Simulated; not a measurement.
**P2 (triplet): correlated methods under varied settings at distance P1–P2 = 4.598 Å**

Aim: run P2 (triplet) at one geometry under a spread of methods and options, and see what each costs and gives.

Program: an electronic-structure code, Gaussian basis. Level of theory: the settings change from run to run. These are calculated values, not measurements.

33 further runs of the same task are left out: 10 for a known fault of the program, 23 that didn't finish.

## Step 1: The geometry

The geometry derives from a PBE0/def2-TZVP stationary point (not a proven minimum). One bond is set to the value named and the two fragments are kept rigid.

2 atoms, charge 0, spin multiplicity 3.

Atoms are counted from 1 here; the program's logs count them from 0.

No contacts short enough for the rule that draws bonds.

## Step 2: MRCISD+Q(6,4)/def2-SVP

Input file in.yaml:

```yaml
crystal:
  periodic: [false, false, false]
  atoms:
    - {symbol: P, position_ang: [0.000000, 0.000000, 0.000000]}
    - {symbol: P, position_ang: [0.000000, 0.000000, 4.598000]}
basis:
  gaussian: {orbitals: def2-SVP}
magnetization: {spin_polarized: false, initial_magnetization: 2}
correlation: {method: fic_mrcisd_q, electrons: outside_noble_gas, active_space: {window: {electrons: 6, orbitals: 4}, states: [{multiplicity: 3, weights: [1, 1, 1, 1]}], root: 2}}
```

The run is started by

```bash
$ dft run in.yaml --threads 1 --pin off --events-out ev --progress --plain --max-ram 2393MiB
```

The log of the run:

```text
Functional definition: HF
  name "HF"
  cite "Fock, Z. Phys. 61, 126 (1930) doi:10.1007/BF01340294"
  parent pbe
  exchange = exact_x
  correlation = 0
478 factors; integrals over basis functions are off by at most 4.5e-8 eV
mean field evaluation 1: about -18526.1217 eV, gradient 3.6e0 eV
mean field evaluation 2: about -18526.1212 eV, gradient 3.6e0 eV
mean field evaluation 4: about -18526.2308 eV, gradient 2.7e-1 eV
mean field evaluation 8: about -18526.2313 eV, gradient 5.2e-2 eV
mean field evaluation 16: about -18529.7000 eV, gradient 1.4e-2 eV
mean field evaluation 32: about -18531.0636 eV, gradient 5.2e-4 eV
mean field evaluation 64: about -18530.3929 eV, gradient 1.2e1 eV
mean field evaluation 96: about -18531.0798 eV, gradient 1.6e-1 eV
mean field evaluation 128: about -18531.0826 eV, gradient 1.5e-1 eV
mean field evaluation 160: about -18531.1369 eV, gradient 8.7e-3 eV
mean field evaluation 192: about -18531.0764 eV, gradient 2.8e-6 eV
mean field evaluation 224: about -18531.1556 eV, gradient 7.6e-2 eV
mean field evaluation 256: about -18531.1556 eV, gradient 2.1e-2 eV
mean field evaluation 288: about -18531.0386 eV, gradient 2.5e-1 eV
mean field evaluation 320: about -18531.0435 eV, gradient 2.5e-2 eV
mean field evaluation 352: about -18531.1515 eV, gradient 3.0e-2 eV
mean field evaluation 384: about -18531.1416 eV, gradient 2.7e-1 eV
mean field evaluation 416: about -18531.0920 eV, gradient 4.9e-3 eV
mean field evaluation 448: about -18531.1511 eV, gradient 1.1e-1 eV
mean field evaluation 480: about -18531.0921 eV, gradient 2.4e-1 eV
mean field evaluation 512: about -18528.1981 eV, gradient 1.1e-1 eV
mean field evaluation 544: about -18531.0196 eV, gradient 2.2e-2 eV
mean field evaluation 576: about -18531.0605 eV, gradient 5.0e-3 eV
mean field -18531.15567523 eV, -681.0074101962 hartree, gradient 3.7e-6 eV, S^2 2.000000; 39 other end points of the search recorded, 0 dependent functions left out
reference -18531.06152340 eV, -681.0039501803 hartree; 16, 14 occupied and 20, 22 virtual orbitals, 478 factors
state -18531.14718251 eV, -681.0070980947 hartree
state -18531.14152166 eV, -681.0068900620 hartree
state -18531.08335396 eV, -681.0047524387 hartree
state -18531.07203114 eV, -681.0043363328 hartree
contracted CI cycle   1: correlation 0.00000000 eV, 0.0000000000 hartree, residual 1.46e1 eV
contracted CI cycle   2: correlation -4.44297924 eV, -0.1632764753 hartree, residual 2.25e0 eV
contracted CI cycle   3: correlation -4.60148057 eV, -0.1691012921 hartree, residual 6.86e-1 eV
contracted CI cycle   4: correlation -4.62769829 eV, -0.1700647753 hartree, residual 5.38e-1 eV
contracted CI cycle   5: correlation -4.64868673 eV, -0.1708360864 hartree, residual 3.57e-1 eV
contracted CI cycle   6: correlation -4.65208876 eV, -0.1709611088 hartree, residual 1.26e-1 eV
contracted CI cycle   7: correlation -4.65243430 eV, -0.1709738068 hartree, residual 3.12e-2 eV
contracted CI cycle   8: correlation -4.65245469 eV, -0.1709745564 hartree, residual 1.23e-2 eV
contracted CI cycle   9: correlation -4.65246164 eV, -0.1709748118 hartree, residual 1.20e-2 eV
contracted CI cycle  10: correlation -4.65247931 eV, -0.1709754612 hartree, residual 1.90e-2 eV
contracted CI cycle  11: correlation -4.65249326 eV, -0.1709759738 hartree, residual 1.35e-2 eV
contracted CI cycle  12: correlation -4.65250023 eV, -0.1709762298 hartree, residual 8.81e-3 eV
contracted CI cycle  13: correlation -4.65250792 eV, -0.1709765123 hartree, residual 9.95e-3 eV
contracted CI cycle  14: correlation -4.65251135 eV, -0.1709766386 hartree, residual 4.86e-3 eV
contracted CI cycle  15: correlation -4.65251210 eV, -0.1709766660 hartree, residual 1.85e-3 eV
contracted CI cycle  16: correlation -4.65251221 eV, -0.1709766700 hartree, residual 7.38e-4 eV
contracted CI cycle  17: correlation -4.65251222 eV, -0.1709766706 hartree, residual 3.05e-4 eV
state -18531.14718251 eV, -681.0070980947 hartree; corrected -18536.44130525 eV, -681.2016535166 hartree
contracted CI cycle   1: correlation 0.00000000 eV, 0.0000000000 hartree, residual 1.46e1 eV
contracted CI cycle   2: correlation -4.44358471 eV, -0.1632987261 hartree, residual 2.25e0 eV
contracted CI cycle   3: correlation -4.60219697 eV, -0.1691276192 hartree, residual 6.86e-1 eV
contracted CI cycle   4: correlation -4.62846610 eV, -0.1700929918 hartree, residual 5.39e-1 eV
contracted CI cycle   5: correlation -4.64952835 eV, -0.1708670151 hartree, residual 3.60e-1 eV
contracted CI cycle   6: correlation -4.65298705 eV, -0.1709941200 hartree, residual 1.27e-1 eV
contracted CI cycle   7: correlation -4.65333562 eV, -0.1710069300 hartree, residual 3.06e-2 eV
contracted CI cycle   8: correlation -4.65335235 eV, -0.1710075446 hartree, residual 9.48e-3 eV
contracted CI cycle   9: correlation -4.65335424 eV, -0.1710076141 hartree, residual 2.89e-3 eV
contracted CI cycle  10: correlation -4.65335467 eV, -0.1710076300 hartree, residual 2.40e-3 eV
contracted CI cycle  11: correlation -4.65335491 eV, -0.1710076387 hartree, residual 1.83e-3 eV
contracted CI cycle  12: correlation -4.65335501 eV, -0.1710076423 hartree, residual 6.41e-4 eV
state -18531.14152166 eV, -681.0068900620 hartree; corrected -18536.43636578 eV, -681.2014719948 hartree
contracted CI cycle   1: correlation 0.00000000 eV, 0.0000000000 hartree, residual 1.46e1 eV
contracted CI cycle   2: correlation -4.44547136 eV, -0.1633680592 hartree, residual 2.26e0 eV
contracted CI cycle   3: correlation -4.60554581 eV, -0.1692506869 hartree, residual 6.94e-1 eV
contracted CI cycle   4: correlation -4.63280369 eV, -0.1702523953 hartree, residual 5.54e-1 eV
contracted CI cycle   5: correlation -4.65527656 eV, -0.1710782581 hartree, residual 3.78e-1 eV
contracted CI cycle   6: correlation -4.65921285 eV, -0.1712229141 hartree, residual 1.27e-1 eV
contracted CI cycle   7: correlation -4.65958150 eV, -0.1712364616 hartree, residual 2.92e-2 eV
contracted CI cycle   8: correlation -4.65959733 eV, -0.1712370434 hartree, residual 9.16e-3 eV
contracted CI cycle   9: correlation -4.65959915 eV, -0.1712371104 hartree, residual 2.92e-3 eV
contracted CI cycle  10: correlation -4.65959963 eV, -0.1712371280 hartree, residual 2.42e-3 eV
contracted CI cycle  11: correlation -4.65959989 eV, -0.1712371375 hartree, residual 1.81e-3 eV
contracted CI cycle  12: correlation -4.65959998 eV, -0.1712371410 hartree, residual 7.40e-4 eV
state -18531.08335396 eV, -681.0047524387 hartree; corrected -18536.39474645 eV, -681.1999425125 hartree
contracted CI cycle   1: correlation 0.00000000 eV, 0.0000000000 hartree, residual 1.46e1 eV
contracted CI cycle   2: correlation -4.44617797 eV, -0.1633940265 hartree, residual 2.26e0 eV
contracted CI cycle   3: correlation -4.60643754 eV, -0.1692834571 hartree, residual 6.96e-1 eV
contracted CI cycle   4: correlation -4.63386342 eV, -0.1702913396 hartree, residual 5.57e-1 eV
contracted CI cycle   5: correlation -4.65662535 eV, -0.1711278251 hartree, residual 3.80e-1 eV
contracted CI cycle   6: correlation -4.66060628 eV, -0.1712741217 hartree, residual 1.27e-1 eV
contracted CI cycle   7: correlation -4.66097802 eV, -0.1712877831 hartree, residual 2.93e-2 eV
contracted CI cycle   8: correlation -4.66099377 eV, -0.1712883615 hartree, residual 9.02e-3 eV
contracted CI cycle   9: correlation -4.66099540 eV, -0.1712884217 hartree, residual 2.42e-3 eV
contracted CI cycle  10: correlation -4.66099565 eV, -0.1712884310 hartree, residual 1.47e-3 eV
contracted CI cycle  11: correlation -4.66099577 eV, -0.1712884351 hartree, residual 1.08e-3 eV
contracted CI cycle  12: correlation -4.66099580 eV, -0.1712884363 hartree, residual 4.68e-4 eV
state -18531.07203114 eV, -681.0043363328 hartree; corrected -18536.38694534 eV, -681.1996558270 hartree
Total energy: -18536.39474645 eV, -681.1999425125 hartree
```

Run time: 11 s. Hardware: 1 thread of Arm Neoverse V1, shared host.

From the report: 6 determinants; active occupations (of the averaged states) 1.50, 1.50, 1.50, 1.50.

## Step 3: NEVPT4(SD)(4,4)/6-31G

Input file in.yaml:

```yaml
crystal:
  periodic: [false, false, false]
  atoms:
    - {symbol: P, position_ang: [0.000000, 0.000000, 0.000000]}
    - {symbol: P, position_ang: [0.000000, 0.000000, 4.598000]}
basis:
  gaussian: {orbitals: 6-31G}
magnetization: {spin_polarized: false, initial_magnetization: 2}
correlation: {method: fic_nevpt4_sd, electrons: all, active_space: {window: {electrons: 4, orbitals: 4}}}
accuracy: high
```

Same command.

The log of the run:

```text
Functional definition: HF
  name "HF"
  cite "Fock, Z. Phys. 61, 126 (1930) doi:10.1007/BF01340294"
  parent pbe
  exchange = exact_x
  correlation = 0
471 factors; integrals over basis functions are off by at most 3.9e-9 eV
mean field evaluation 1: about -18531.3701 eV, gradient 3.5e0 eV
mean field evaluation 2: about -18531.3705 eV, gradient 3.5e0 eV
mean field evaluation 4: about -18531.5082 eV, gradient 3.1e-1 eV
mean field evaluation 8: about -18531.5086 eV, gradient 1.6e-2 eV
mean field evaluation 16: about -18533.8402 eV, gradient 5.4e0 eV
mean field evaluation 32: about -18531.5086 eV, gradient 4.1e-9 eV
mean field evaluation 64: about -18536.1001 eV, gradient 1.3e-9 eV
mean field evaluation 96: about -18535.4170 eV, gradient 6.9e0 eV
mean field evaluation 128: about -18536.2278 eV, gradient 5.2e-3 eV
mean field evaluation 160: about -18536.1462 eV, gradient 1.8e-1 eV
mean field evaluation 192: about -18536.2277 eV, gradient 1.0e-2 eV
mean field evaluation 224: about -18536.2255 eV, gradient 9.4e-1 eV
mean field evaluation 256: about -18536.2279 eV, gradient 8.7e-2 eV
mean field evaluation 288: about -18536.1288 eV, gradient 3.3e-4 eV
mean field evaluation 320: about -18536.2278 eV, gradient 1.8e-2 eV
mean field evaluation 352: about -18536.2276 eV, gradient 3.3e-2 eV
mean field evaluation 384: about -18536.1653 eV, gradient 3.0e-3 eV
mean field evaluation 416: about -18536.2216 eV, gradient 2.3e-8 eV
mean field evaluation 448: about -18536.1013 eV, gradient 2.2e-1 eV
mean field evaluation 480: about -18536.1306 eV, gradient 4.4e-4 eV
mean field evaluation 512: about -18536.0751 eV, gradient 4.3e-4 eV
mean field evaluation 544: about -18532.2237 eV, gradient 9.5e-8 eV
mean field -18536.22777763 eV, -681.1938065213 hartree, gradient 9.1e-9 eV, S^2 2.000000; 29 other end points of the search recorded, 0 dependent functions left out
reference -18536.12879052 eV, -681.1901688122 hartree; 16, 14 occupied and 10, 12 virtual orbitals, 471 factors
state -18538.70302422 eV, -681.2847701558 hartree
state -18538.70302422 eV, -681.2847701558 hartree; corrected -18540.12101690 eV, -681.3368804257 hartree
state -18536.59332268 eV, -681.2072400542 hartree
state -18536.59332268 eV, -681.2072400542 hartree; corrected -18538.04646462 eV, -681.2606420355 hartree
state -18538.70302422 eV, -681.2847701558 hartree; corrected -18540.12101690 eV, -681.3368804257 hartree
state -18536.59565627 eV, -681.2073258121 hartree
state -18536.59565627 eV, -681.2073258121 hartree; corrected -18538.04885340 eV, -681.2607298217 hartree
state -18538.70302422 eV, -681.2847701558 hartree; corrected -18540.12101690 eV, -681.3368804257 hartree
state -18536.82475625 eV, -681.2157450812 hartree
state -18536.82475625 eV, -681.2157450812 hartree; corrected -18543.77960946 eV, -681.4713312226 hartree
state -18538.70302422 eV, -681.2847701558 hartree; corrected -18540.12101690 eV, -681.3368804257 hartree
1 active orbitals were swapped for others, from the solution at -18536.59563785 eV, -681.2073251351 hartree to that at -18538.70302414 eV, -681.2847701528 hartree; typed "places" are swapped only where nearly empty or full, and so, without "given_window_search", are "orbital_numbers", "shells" and a window whose orbitals a file names under [Active]
Total energy: -18540.12101690 eV, -681.3368804257 hartree
```

Wall time 12 s (1 thread of Arm Neoverse V1, shared host).

From the report: 20 determinants; active occupations 1.10, 1.00, 1.00, 0.90.

## Step 4: BCCD on ROHF/aug-cc-pVDZ

Input file in.yaml:

```yaml
crystal:
  periodic: [false, false, false]
  atoms:
    - {symbol: P, position_ang: [0.000000, 0.000000, 0.000000]}
    - {symbol: P, position_ang: [0.000000, 0.000000, 4.598000]}
basis:
  gaussian: {orbitals: aug-cc-pVDZ}
magnetization: {spin_polarized: false, initial_magnetization: 2}
correlation: {method: bccd, electrons: valence}
scf: {omitted_lower_state_checks: [cluster_reference]}
```

Launched as before.

The log of the run:

```text
Functional definition: HF
  name "HF"
  cite "Fock, Z. Phys. 61, 126 (1930) doi:10.1007/BF01340294"
  parent pbe
  exchange = exact_x
  correlation = 0
these checks for a lower state are left out or cut short: cluster_reference
560 factors; integrals over basis functions are off by at most 5.3e-4 eV
mean field evaluation 1: about -18532.6621 eV, gradient 3.9e0 eV
mean field evaluation 2: about -18532.6621 eV, gradient 3.9e0 eV
mean field evaluation 4: about -18532.8637 eV, gradient 5.1e-1 eV
mean field evaluation 8: about -18532.8673 eV, gradient 8.0e-2 eV
mean field evaluation 16: about -18534.2663 eV, gradient 4.8e0 eV
mean field evaluation 32: about -18536.5303 eV, gradient 9.2e0 eV
mean field evaluation 64: about -18537.3046 eV, gradient 2.0e0 eV
mean field evaluation 96: about -18537.3671 eV, gradient 4.2e-2 eV
mean field evaluation 128: about -18537.3892 eV, gradient 1.4e0 eV
mean field evaluation 160: about -18537.3986 eV, gradient 3.8e-1 eV
mean field evaluation 192: about -18537.4479 eV, gradient 2.4e-2 eV
mean field evaluation 224: about -18537.4096 eV, gradient 5.7e-1 eV
mean field evaluation 256: about -18537.4293 eV, gradient 7.7e-2 eV
mean field evaluation 288: about -18537.2943 eV, gradient 1.4e-1 eV
mean field evaluation 320: about -18537.3943 eV, gradient 2.7e0 eV
mean field evaluation 352: about -18533.4308 eV, gradient 3.5e0 eV
mean field evaluation 384: about -18537.4478 eV, gradient 8.4e-2 eV
mean field evaluation 416: about -18537.3649 eV, gradient 9.4e-2 eV
mean field evaluation 448: about -18537.3651 eV, gradient 1.8e-2 eV
mean field evaluation 480: about -18537.3823 eV, gradient 2.3e-1 eV
mean field evaluation 512: about -18537.4427 eV, gradient 1.7e-1 eV
mean field evaluation 544: about -18534.5964 eV, gradient 2.4e-1 eV
mean field evaluation 576: about -18533.1117 eV, gradient 4.2e0 eV
mean field -18537.44791954 eV, -681.2386459098 hartree, gradient 1.7e-6 eV, S^2 2.000000; 36 other end points of the search recorded, 0 dependent functions left out
10 core orbitals not correlated: weight in the atoms' cores, before any rotation towards them, 1.000 or more for the frozen orbitals, at most 0.000 for the correlated occupied ones
reference -18537.44791954 eV, -681.2386459098 hartree; 6, 4 occupied and 38, 40 virtual orbitals, 560 factors
second order -4.03153363 eV of doubles, -0.14052011 eV of singles
cycle   1  -5.09580893 eV  change   -9.2e-1 eV  update   8.7e-2
cycle   2  -5.46048080 eV  change   -3.6e-1 eV  update   4.6e-2
cycle   3  -5.53353690 eV  change   -7.3e-2 eV  update   3.0e-2
cycle   4  -5.57002916 eV  change   -3.6e-2 eV  update   2.5e-2
cycle   5  -5.63813529 eV  change   -6.8e-2 eV  update   2.0e-2
cycle   6  -5.67886244 eV  change   -4.1e-2 eV  update   1.1e-2
cycle   7  -5.68872302 eV  change   -9.9e-3 eV  update   4.9e-3
cycle   8  -5.69141486 eV  change   -2.7e-3 eV  update   3.6e-3
cycle   9  -5.69171893 eV  change   -3.0e-4 eV  update   3.6e-3
cycle  10  -5.69212587 eV  change   -4.1e-4 eV  update   3.7e-3
cycle  11  -5.69163448 eV  change    4.9e-4 eV  update   3.3e-3
cycle  12  -5.69366483 eV  change   -2.0e-3 eV  update   2.4e-3
cycle  13  -5.69337349 eV  change    2.9e-4 eV  update   1.5e-3
cycle  14  -5.69366005 eV  change   -2.9e-4 eV  update   9.2e-4
cycle  15  -5.69392168 eV  change   -2.6e-4 eV  update   6.8e-4
cycle  16  -5.69409505 eV  change   -1.7e-4 eV  update   5.1e-4
cycle  17  -5.69416963 eV  change   -7.5e-5 eV  update   3.2e-4
cycle  18  -5.69400042 eV  change    1.7e-4 eV  update   2.2e-4
cycle  19  -5.69377900 eV  change    2.2e-4 eV  update   1.7e-4
cycle  20  -5.69348811 eV  change    2.9e-4 eV  update   1.3e-4
cycle  21  -5.69324682 eV  change    2.4e-4 eV  update   9.2e-5
cycle  22  -5.69312312 eV  change    1.2e-4 eV  update   6.0e-5
cycle  23  -5.69309569 eV  change    2.7e-5 eV  update   5.2e-5
cycle  24  -5.69309103 eV  change    4.7e-6 eV  update   5.0e-5
cycle  25  -5.69308813 eV  change    2.9e-6 eV  update   5.1e-5
cycle  26  -5.69307634 eV  change    1.2e-5 eV  update   5.0e-5
cycle  27  -5.69305556 eV  change    2.1e-5 eV  update   4.8e-5
cycle  28  -5.69303341 eV  change    2.2e-5 eV  update   4.4e-5
cycle  29  -5.69302220 eV  change    1.1e-5 eV  update   3.9e-5
cycle  30  -5.69303340 eV  change   -1.1e-5 eV  update   3.8e-5
cycle  31  -5.69302582 eV  change    7.6e-6 eV  update   3.8e-5
cycle  32  -5.69301430 eV  change    1.2e-5 eV  update   3.8e-5
cycle  33  -5.69300112 eV  change    1.3e-5 eV  update   3.7e-5
cycle  34  -5.69298992 eV  change    1.1e-5 eV  update   3.6e-5
cycle  35  -5.69299270 eV  change   -2.8e-6 eV  update   3.3e-5
cycle  36  -5.69300856 eV  change   -1.6e-5 eV  update   3.1e-5
cycle  37  -5.69303931 eV  change   -3.1e-5 eV  update   2.6e-5
cycle  38  -5.69306469 eV  change   -2.5e-5 eV  update   2.1e-5
cycle  39  -5.69307853 eV  change   -1.4e-5 eV  update   1.8e-5
cycle  40  -5.69309209 eV  change   -1.4e-5 eV  update   1.4e-5
cycle  41  -5.69309254 eV  change   -4.5e-7 eV  update   1.2e-5
WARN: in the space of 9 natural orbitals, full CI finds another state of this spin 3.429 eV below this run's state, or below the method's energy where it doesn't find this run's state
Total energy: -18543.14101208 eV, -681.4478632016 hartree
Checks for a lower state left out: cluster_reference
```

It took 15 s on 1 thread of Arm Neoverse V1, shared host.

From the report: correlation -5.6931 eV; largest double amplitude 0.32. The report marks this result as in doubt.

(Continued in part 2 of 2.)
